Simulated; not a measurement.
Co (hcp (Mg type)): measured values beside static-lattice DFT from the program (plane waves, PAW), each functional on its own relaxed cell.

Basis and source of the measured values:
- V: static lattice; 0 K; as given in K. Lejaeghere, V. Van Speybroeck, G. Van Oost et al., Critical reviews in solid state and materials sciences (2013), arXiv:1204.2733
- B₀: static lattice; 0 K; zero-point energy and finite temperature contributions removed; as given in Vázquez-Parga, Fernández-Martínez, Viñes, J. Chem. Theory Comput. (2023), doi:10.1021/acs.jctc.3c00612
- C11, C12, C13, C33, C44: temperature not stated; as given in Gerd Steinle-Neumann, Lars Stixrude, Ronald E. Cohen, Physical review. B, Condensed matter (1999), arXiv:cond-mat/9904431

| quantity | measured | LDA | PBE | r²SCAN | r²SCAN+D4 |
|---|---|---|---|---|---|
| V (Å³/atom) | 10.96 | 10.01 | 10.86 | (withheld) | 10.52 |
| B₀ (GPa) | 193 | 272 | – | – | 237 |
| C11 (GPa) | 306 | 448 | – | – | – |
| C12 (GPa) | 165 | 204 | – | – | – |
| C13 (GPa) | 102 | 142 | – | – | – |
| C33 (GPa) | 357 | 493 | – | – | – |
| C44 (GPa) | 75.0 | 118 | – | – | – |

Fill in the missing entries.


- V (Å³/atom), r²SCAN: 10.61

Errors where the measurement is reduced to the static lattice: V: LDA -8.7 %, PBE -0.9 %, r²SCAN -3.2 %, r²SCAN+D4 -4.0 %; B₀: LDA 40.9 %, r²SCAN+D4 22.6 %.

Where the basis is not the static lattice, differences also hold thermal and zero-point effects, which the calculations leave out.

Spin orders computed, not proven ground states: Co, hcp (Mg type) with LDA ferromagnetic; Co, hcp (Mg type) with PBE ferromagnetic; Co, hcp (Mg type) with r²SCAN ferromagnetic; Co, hcp (Mg type) with r²SCAN+D4 ferromagnetic. All cells were relaxed under the symmetry of their starts (and spin orders); stability against distortions was not tested throughout.

Potentials: the later of the program's two PAW sets.

The program is a plane-wave DFT code.
